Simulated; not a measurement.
# PH2+ (triplet): correlated methods under varied settings at scale of all distances = 1.527, part 2 of 2

Gaussian basis; the settings change from run to run.

**7. NEVPT2(2,7)/def2-SVPD**

Input file in.yaml:

```yaml
crystal:
  periodic: [false, false, false]
  atoms:
    - {symbol: P, position_ang: [0.000000, -0.063848, 0.000000]}
    - {symbol: H, position_ang: [0.000000, 0.981024, -1.893049]}
    - {symbol: H, position_ang: [0.000000, 0.981024, 1.893049]}
basis:
  gaussian: {orbitals: def2-SVPD}
total_charge: 1
magnetization: {spin_polarized: false, initial_magnetization: 2}
correlation: {method: sc_nevpt2, electrons: outside_noble_gas, active_space: {window: {electrons: 2, orbitals: 7}, states: [{multiplicity: 3, weights: [1, 0.5, 1, 0.5]}]}}
output: {forces: true}
```

Command:

```sh
dft run in.yaml --threads 1 --pin off --events-out ev --progress --plain --max-ram 2393MiB
```

The log of the run, shortened:

```text
Functional definition: HF
  name "HF"
  cite "Fock, Z. Phys. 61, 126 (1930) doi:10.1007/BF01340294"
  parent pbe
[...]
613 factors; integrals over basis functions are off by at most 1.5e-7 eV
[...]
mean field -9285.65635690 eV, -341.2415770723 hartree, gradient 1.9e-6 eV, S^2 2.000000; 2 other end points of the search recorded, 0 dependent functions left out
reference -9285.65635690 eV, -341.2415770723 hartree; 9, 7 occupied and 31, 33 virtual orbitals, 613 factors
state -9285.56500575 eV, -341.2382199793 hartree
state -9283.60571147 eV, -341.1662172427 hartree
state -9282.08981129 eV, -341.1105089385 hartree
state -9281.79139299 eV, -341.0995422681 hartree
state -9285.56500575 eV, -341.2382199793 hartree; corrected -9288.57912307 eV, -341.3489867479 hartree
state -9283.60571147 eV, -341.1662172427 hartree; corrected -9286.77695457 eV, -341.2827582769 hartree
state -9282.08981129 eV, -341.1105089385 hartree; corrected -9285.15387528 eV, -341.2231112133 hartree
state -9281.79139299 eV, -341.0995422681 hartree; corrected -9285.26533234 eV, -341.2272071847 hartree
[...]
Total energy: -9286.58471394 eV, -341.2756935640 hartree
Atom 0 at     0.000000    -0.063848     0.000000 Å, force     0.000000     1.818546     0.000000 eV/Å
Atom 1 at     0.000000     0.981024    -1.893049 Å, force    -0.000000    -0.909273     1.307073 eV/Å
Atom 2 at     0.000000     0.981024     1.893049 Å, force    -0.000000    -0.909273    -1.307073 eV/Å
Dipole moment:     0.000000     0.162318    -0.000000 e Å
```

Wall time 2.4 s (1 thread of Arm Neoverse V1, shared host).

From the report: 12 determinants; active occupations (of the averaged states) 0.83, 0.50, 0.33, 0.33, 0.00, 0.00, 0.00.

**8. FCI states/6-31G**

Input file in.yaml:

```yaml
crystal:
  periodic: [false, false, false]
  atoms:
    - {symbol: P, position_ang: [0.000000, -0.063848, 0.000000]}
    - {symbol: H, position_ang: [0.000000, 0.981024, -1.893049]}
    - {symbol: H, position_ang: [0.000000, 0.981024, 1.893049]}
basis:
  gaussian: {orbitals: 6-31G}
total_charge: 1
magnetization: {spin_polarized: false, initial_magnetization: 2}
hamiltonian: {pseudopotentials: {relativity: scalar}}
correlation: {active_space: {window: {electrons: 6, orbitals: 12}, states: [{multiplicity: 3, weights: [1, 1, 1]}], fixed_orbitals: true}}
```

Same command.

The log of the run:

```text
Functional definition: HF
  name "HF"
  cite "Fock, Z. Phys. 61, 126 (1930) doi:10.1007/BF01340294"
  parent pbe
  exchange = exact_x
  correlation = 0
334 factors; integrals over basis functions are off by at most 9.7e-8 eV
mean field evaluation 1: about -9307.0424 eV, gradient 6.9e0 eV
mean field evaluation 2: about -9307.0431 eV, gradient 6.9e0 eV
mean field evaluation 4: about -9307.4817 eV, gradient 7.0e-1 eV
mean field evaluation 8: about -9307.4905 eV, gradient 1.1e-2 eV
mean field evaluation 16: about -9307.4896 eV, gradient 7.1e-2 eV
mean field -9307.49054776 eV, -342.0439687867 hartree, gradient 2.5e-6 eV, S^2 2.000000; 2 other end points of the search recorded, 0 dependent functions left out
reference -9307.49054776 eV, -342.0439687867 hartree; 9, 7 occupied and 8, 10 virtual orbitals, 334 factors
state -9310.17683092 eV, -342.1426878717 hartree
state -9308.98942444 eV, -342.0990514887 hartree
state -9308.70055572 eV, -342.0884357589 hartree
Total energy: -9309.28893703 eV, -342.1100583731 hartree
Relativity: scalar
```

Run time: 1.2 s. Hardware: 1 thread of Arm Neoverse V1, shared host.

**9. MRCISD+Q(2,3)/cc-pVDZ**

Input file in.yaml:

```yaml
crystal:
  periodic: [false, false, false]
  atoms:
    - {symbol: P, position_ang: [0.000000, -0.063848, 0.000000]}
    - {symbol: H, position_ang: [0.000000, 0.981024, -1.893049]}
    - {symbol: H, position_ang: [0.000000, 0.981024, 1.893049]}
basis:
  gaussian: {orbitals: cc-pVDZ}
total_charge: 1
magnetization: {spin_polarized: false, initial_magnetization: 2}
correlation: {method: fic_mrcisd_q, electrons: outside_noble_gas, active_space: {window: {electrons: 2, orbitals: 3}, states: [{multiplicity: 3, weights: [0.5, 1, 0.5]}]}}
```

Launched as before.

The log of the run, shortened:

```text
Functional definition: HF
  name "HF"
  cite "Fock, Z. Phys. 61, 126 (1930) doi:10.1007/BF01340294"
  parent pbe
[...]
487 factors; integrals over basis functions are off by at most 1.9e-7 eV
[...]
mean field -9288.57056534 eV, -341.3486722571 hartree, gradient 3.7e-6 eV, S^2 2.000000; 2 other end points of the search recorded, 0 dependent functions left out
reference -9288.57056534 eV, -341.3486722571 hartree; 9, 7 occupied and 19, 21 virtual orbitals, 487 factors
state -9288.38102106 eV, -341.3417066331 hartree
state -9287.08279980 eV, -341.2939978817 hartree
state -9284.19763294 eV, -341.1879699553 hartree
contracted CI cycle   1: correlation 0.00000000 eV, 0.0000000000 hartree, residual 1.15e1 eV
contracted CI cycle   2: correlation -3.33776809 eV, -0.1226607148 hartree, residual 2.82e0 eV
contracted CI cycle   3: correlation -3.59171267 eV, -0.1319930060 hartree, residual 1.18e0 eV
[...]
contracted CI cycle  22: correlation -5.34853173 eV, -0.1965549158 hartree, residual 8.86e-5 eV
contracted CI cycle  23: correlation -5.34853173 eV, -0.1965549158 hartree, residual 4.71e-5 eV
contracted CI cycle  24: correlation -5.34853173 eV, -0.1965549158 hartree, residual 2.31e-5 eV
contracted CI cycle  25: correlation -5.34853173 eV, -0.1965549158 hartree, residual 1.29e-5 eV
contracted CI cycle  26: correlation -5.34853173 eV, -0.1965549158 hartree, residual 7.74e-6 eV
contracted CI cycle  27: correlation -5.34853173 eV, -0.1965549158 hartree, residual 4.66e-6 eV
contracted CI cycle  28: correlation -5.34853173 eV, -0.1965549158 hartree, residual 2.17e-6 eV
state -9284.19763294 eV, -341.1879699553 hartree; corrected -9295.40928082 eV, -341.5999904154 hartree
WARN: the results are in doubt because the state at -9284.19763294 eV, -341.1879699553 hartree has the weight 0.48 in contracted CI; more orbitals belong in the active space
Total energy: -9292.64082651 eV, -341.4982515960 hartree
In doubt: the state at -9284.19763294 eV, -341.1879699553 hartree has the weight 0.48 in contracted CI; more orbitals belong in the active space
```

Run time: 0.9 s. Hardware: 1 thread of Arm Neoverse V1, shared host.

From the report: 4 determinants; active occupations (of the averaged states) 0.75, 0.75, 0.50. Mind the lines of doubt at the end of the log.

**10. BCCD/6-31G***

Input file in.yaml:

```yaml
crystal:
  periodic: [false, false, false]
  atoms:
    - {symbol: P, position_ang: [0.000000, -0.063848, 0.000000]}
    - {symbol: H, position_ang: [0.000000, 0.981024, -1.893049]}
    - {symbol: H, position_ang: [0.000000, 0.981024, 1.893049]}
basis:
  gaussian: {orbitals: "6-31G*"}
total_charge: 1
magnetization: {spin_polarized: false, initial_magnetization: 2}
hamiltonian: {xc: {name: r2SCAN}}
correlation: {method: bccd, electrons: outside_noble_gas}
output: {forces: true}
```

Same command.

The log of the run, shortened:

```text
Functional definition: r2SCAN
  name "r2SCAN"
  cite "Furness, Kaplan, Ning, Perdew & Sun, J. Phys. Chem. Lett. 11, 8208 (2020) doi:10.1021/acs.jpclett.0c02405"
  cite "Furness, Kaplan, Ning, Perdew & Sun, J. Phys. Chem. Lett. 11, 9248 (2020) doi:10.1021/acs.jpclett.0c03077"
  parent r2scan
[...]
229 factors; integrals over basis functions are off by at most 2.5e-4 eV
[...]
mean field -9304.26175810 eV, -341.9253129550 hartree, gradient 4.0e-6 eV, S^2 2.000000; 1 other end points of the search recorded, 0 dependent functions left out
[...]
unrestricted determinant -9288.73068161 eV, -341.3545564214 hartree, S^2 2.6877
5 core orbitals not correlated: weight in the atoms' cores, before any rotation towards them, 1.000 or more for the frozen orbitals, at most 0.000 for the correlated occupied ones
reference -9287.54511218 eV, -341.3109875484 hartree; 4, 2 occupied and 14, 16 virtual orbitals, 229 factors
second order -2.73084822 eV of doubles, -0.23074577 eV of singles
cycle   1  -3.45456478 eV  change   -4.9e-1 eV  update   8.7e-2
[...]
cycle  17  -3.84498627 eV  change    5.2e-7 eV  update   1.2e-6
WARN: the results are in doubt because among natural orbitals full CI differs from the method by -0.193 eV
[...]
Total energy: -9291.39009844 eV, -341.4522881874 hartree
Atom 0 at     0.000000    -0.063848     0.000000 Å, force     0.000000     2.193222    -0.000000 eV/Å
Atom 1 at     0.000000     0.981024    -1.893049 Å, force     0.000000    -1.096611     2.032451 eV/Å
Atom 2 at     0.000000     0.981024     1.893049 Å, force    -0.000000    -1.096611    -2.032450 eV/Å
Dipole moment:    -0.000000     0.220676    -0.000000 e Å
In doubt: among natural orbitals full CI differs from the method by -0.193 eV
```

Wall time 2.7 s (1 thread of Arm Neoverse V1, shared host).

From the report: correlation -3.8450 eV; largest double amplitude 0.21. Mind the lines of doubt at the end of the log.

**11. All runs side by side**

Where basis and cores are those of an earlier FCI/cc-pVDZ run (-9292.6826 eV), and the state is the same kind, the miss against it is given. † marks a result that the program doubts.

```tsv
level	correlated	functions	energy (eV)	from FCI (meV)	time
MRCISD+Q(relaxed)(4,4)/cc-pVDZ	outside noble gas	28	-9292.5862	96.4	0.63 s
CISD/def2-SVPD	outside noble gas	40	-9289.4304		0.9 s
CCSDT on ROHF/6-31G (beside a point charge)	outside noble gas	17	-9288.3100		1.6 s
CISDT/def2-mTZVP	valence	28	-9292.2783		1.2 s
MRCISD+Q(relaxed)(2,8)/6-31G*	outside noble gas	23	-9291.7671		2.3 s
NEVPT2(2,7)/def2-SVPD (mean of several states)	outside noble gas	40	-9286.5847		2.4 s
FCI states/6-31G (several states, relativity set)	outside noble gas	17	-9309.2889		1.2 s
MRCISD+Q(2,3)/cc-pVDZ (mean of several states) †	outside noble gas	28	-9292.6408		0.9 s
BCCD/6-31G* (on r2SCAN orbitals) †	outside noble gas	23	-9291.3901		2.7 s
```

**12. Results**

This closing draws on all 2 parts.

```
quantity                                      value
    runs                                          9
quickest     MRCISD+Q(relaxed)(4,4)/cc-pVDZ, 0.63 s
 slowest  BCCD/6-31G* (on r2SCAN orbitals) †, 2.7 s
```

What this shows: Total energies in different bases, with other cores or another treatment of relativity can't be set against each other. BCCD/6-31G* (on r2SCAN orbitals) † took 4 times as long as MRCISD+Q(relaxed)(4,4)/cc-pVDZ; the jobs differ in more than the method.
